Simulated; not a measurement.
With PBEsol (plane waves, PAW), Zn in the hcp (Mg type) structure (P6_3/mmc) relaxes to a = 2.588 Å, c = 4.928 Å.

Electronic character: metallic (no gap).

Measured, for comparison: V (Å³/atom) 14.86 [static lattice; 0 K; as given in K. Lejaeghere, V. Van Speybroeck, G. Van Oost et al., Critical reviews in solid state and materials sciences (2013), arXiv:1204.2733] against 14.29. The calculation is for a static lattice.

The cell keeps a stress of up to 0.3 GPa. The cell was relaxed with PBEsol under the symmetry of its start. Axis ratios of metals converge slowly with the k-mesh, so a and c are less sure than the volume.

Potentials: the earlier of the program's two PAW sets. The files were generated under PBE; for other functionals the program regenerates the frozen cores, and for LDA and PBEsol the local potential too.
